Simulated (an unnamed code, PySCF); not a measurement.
For zinc-blende InAs, PBE (unnamed code, plane waves, PAW) gives:

| Item | Value |
|---|---|
| lattice parameter a | 6.186 Å |
| bulk modulus B0 | 48.5 GPa |
| cohesive energy | 2.88 eV/atom |

Q: What does MP2 (PySCF, GTH pseudopotentials, Gaussian basis) give for the same quantities?

A: 
- lattice constant a: 6.154 Å (falls by 0.5 %)
- bulk modulus: 59.8 GPa (increases by 23 %)
- cohesive energy: 3.29 eV/atom (grows by 0.41 eV/atom)

For comparison: lattice constant a 6.047 Å (measured, static lattice: zero-point anharmonic expansion removed; as tabulated in Mejia-Rodriguez and Trickey (2018), arXiv:1807.09216); bulk modulus 58.6 GPa (measured, 0 K value with the zero-point phonon effect removed; as tabulated in Mejia-Rodriguez and Trickey (2018), arXiv:1807.09216).

Changes are worked out from the printed values. The MP2 values are extrapolated from small k-meshes (up to 4×4×4) and finite bases, and are uncertain by at least 0.02 Å, 3 % in the bulk modulus and 0.16 eV/atom, so the small change in lattice constant is barely resolved.

Unless a cell is named, each level is at its own relaxed cell (PBE 29.60, MP2 29.14 Å³/atom).

Levels without +SOC leave out spin–orbit coupling, which shifts energies and cells of such heavy elements.

The unnamed code's density-functional and Hartree–Fock values are scalar-relativistic unless marked +SOC, with PAW data made under PBE.
